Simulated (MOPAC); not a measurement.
Job for MOPAC: AM1 on CH3Cl (SMILES CCl).

```
AM1 1SCF PRECISE CHARGE=0 THREADS=1
CH3Cl

C     -0.64849717 1    -0.93590725 1    -0.17722569 1
Cl     0.28490368 1     0.60188261 1    -0.15698502 1
H     -1.61082673 1    -0.73619874 1    -0.63785512 1
H     -0.08566876 1    -1.66041782 1    -0.75727151 1
H     -0.76877939 1    -1.26738331 1     0.84976868 1
```

Program output:

```
*******************************************************************************
 **                                                                           **
 **                              MOPAC v23.2.5                                **
 **                                                                           **
 *******************************************************************************
 ** MOPAC's Digital Object Identifier: https://doi.org/10.5281/zenodo.6511958 **
 **                                                                           **
 ** Please cite the open-source release paper for use of this MOPAC version:  **
 ** J. E. Moussa and J. J. P. Stewart (2026)                                  **
 ** MOPAC: An open-source semiempirical molecular orbital program             **
 ** J. Open Source Softw., 11(119), 8025, https://doi.org/10.21105/joss.08025 **
 *******************************************************************************

                              AM1 CALCULATION RESULTS

 *******************************************************************************
 *  AM1        - The AM1 Hamiltonian to be used
 *
 *
 *
 *                 CHARGE ON SYSTEM = 0
 *
 *
 *
 *  PRECISE    - TIGHTER CRITERIA TO BE USED
 *  1SCF       - DO 1 SCF AND THEN STOP
 *  THREADS=1  - MULTI-THREADING NOT USED
 *  T=         - A TIME OF 172800.0 SECONDS REQUESTED
 *  DUMP=N     - RESTART FILE WRITTEN EVERY 7200.0 SECONDS REQUESTED
 *******************************************************************************
AM1 1SCF PRECISE CHARGE=0 THREADS=1
 CH3Cl

   ATOM   CHEMICAL          X               Y               Z
  NUMBER   SYMBOL      (ANGSTROMS)     (ANGSTROMS)     (ANGSTROMS)

     1       C         -0.64849717  *  -0.93590725  *  -0.17722569  *
     2      Cl          0.28490368  *   0.60188261  *  -0.15698502  *
     3       H         -1.61082673  *  -0.73619874  *  -0.63785512  *
     4       H         -0.08566876  *  -1.66041782  *  -0.75727151  *
     5       H         -0.76877939  *  -1.26738331  *   0.84976868  *



          CARTESIAN COORDINATES

    NO.       ATOM           X           Y           Z

     1         C         -0.6485     -0.9359     -0.1772
     2        Cl          0.2849      0.6019     -0.1570
     3         H         -1.6108     -0.7362     -0.6379
     4         H         -0.0857     -1.6604     -0.7573
     5         H         -0.7688     -1.2674      0.8498

  H: (AM1): M.J.S. DEWAR ET AL, J. AM. CHEM. SOC. 107 3902-3909 (1985)
  C: (AM1): M.J.S. DEWAR ET AL, J. AM. CHEM. SOC. 107 3902-3909 (1985)
 Cl: (AM1): M.J.S. DEWAR AND E. G. ZOEBISCH, THEOCHEM, 180, 1 (1988).

           Empirical Formula: C H3 Cl  =     5 atoms



      MOLECULAR POINT GROUP   :   C3v


      RHF CALCULATION, NO. OF DOUBLY OCCUPIED LEVELS = 7


 -------------------------------------------------------------------------------
 AM1 1SCF PRECISE CHARGE=0 THREADS=1
 CH3Cl



     1SCF WAS SPECIFIED, SO BFGS WAS NOT USED
     SCF FIELD WAS ACHIEVED


                              AM1 CALCULATION
                                                       MOPAC v23.2.5 Linux




          FINAL HEAT OF FORMATION =        -17.31927 KCAL/MOL =     -72.46383 KJ/MOL


          COSMO AREA              =         77.50 SQUARE ANGSTROMS
          COSMO VOLUME            =         59.61 CUBIC ANGSTROMS

          IONIZATION POTENTIAL    =         11.430808 EV
          HOMO LUMO ENERGIES (EV) =        -11.431  1.309
          NO. OF FILLED LEVELS    =          7
          MOLECULAR WEIGHT        =         50.4877         POINT GROUP:  C3v

          MOLECULAR DIMENSIONS (Angstroms)

            Atom       Atom       Distance
            H     5   Cl     2     2.37022
            H     3    H     4     1.78733
            H     5    H     4     1.39565


          SCF CALCULATIONS        =          1





   ATOM   CHEMICAL          X               Y               Z
  NUMBER   SYMBOL      (ANGSTROMS)     (ANGSTROMS)     (ANGSTROMS)

     1       C         -0.64849717  *  -0.93590725  *  -0.17722569  *
     2      Cl          0.28490368  *   0.60188261  *  -0.15698502  *
     3       H         -1.61082673  *  -0.73619874  *  -0.63785512  *
     4       H         -0.08566876  *  -1.66041782  *  -0.75727151  *
     5       H         -0.76877939  *  -1.26738331  *   0.84976868  *

                             CARTESIAN COORDINATES

   1    C       -0.648497170    -0.935907250    -0.177225690
   2   Cl        0.284903680     0.601882610    -0.156985020
   3    H       -1.610826730    -0.736198740    -0.637855120
   4    H       -0.085668760    -1.660417820    -0.757271510
   5    H       -0.768779390    -1.267383310     0.849768680


           Empirical Formula: C H3 Cl  =     5 atoms



      MOLECULAR POINT GROUP   :   C3v


                  EIGENVALUES
 -36.94322 -29.13965 -15.13756 -15.12948 -14.65270 -11.43236 -11.43081   1.30919
   3.93649   3.94129   4.29857


              NET ATOMIC CHARGES AND DIPOLE CONTRIBUTIONS

  ATOM NO.   TYPE          CHARGE      No. of ELECS.   s-Pop       p-Pop
    1          C          -0.152797        4.1528     1.24132     2.91148
    2         Cl          -0.140394        7.1404     1.98721     5.15319
    3          H           0.097623        0.9024     0.90238
    4          H           0.097605        0.9024     0.90240
    5          H           0.097965        0.9020     0.90204
 DIPOLE           X         Y         Z       TOTAL
 POINT-CHG.    -0.873    -1.439    -0.018     1.683
 HYBRID        -0.012    -0.019    -0.001     0.022
 SUM           -0.885    -1.458    -0.020     1.706


          ATOMIC ORBITAL ELECTRON POPULATIONS

     Atom    s        px        py        pz
    1  C   1.24132   0.98426   0.88606   1.04115
    2 Cl   1.98721   1.77087   1.38851   1.99380
    3  H   0.90238
    4  H   0.90240
    5  H   0.90204

 **********************
 *                    *
 * JOB ENDED NORMALLY *
 *                    *
 **********************




 == MOPAC DONE ==
```

The run finished.

Cost: around 0.03 core-seconds (rough).
